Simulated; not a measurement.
In DFT-PBE with PAW potentials, HfRh in the CsCl type structure (Pm-3m) relaxes to a = 3.274 Å. Its formation energy from the elements is -79 kJ/mol of atoms, with no fitted shifts.

Electronic character: metallic (no gap).

Measured, for comparison: ΔH_f (eV/atom) -0.99 [room temperature; 298 K; as given in Amanda Wang, Ryan Kingsbury, Matthew McDermott et al., Scientific Reports (2021), doi:10.1038/s41598-021-94550-5] against -0.82. The calculation is for a static lattice.

The workflow started from a Materials Project entry (that database holds measured and hypothetical structures alike); the Crystallography Open Database files this formula in space group No. 221, but the cells were not matched. Whether it is the stable phase at ambient conditions was not checked. Symmetry was held in the PBE relaxation; whether a distortion lowers the energy is not shown. No spin polarisation was allowed. The references are the lowest solids computed at this level, not always the standard phases. Spin–orbit coupling is left out wherever it is not named.

Potentials: the later of the program's two PAW sets.
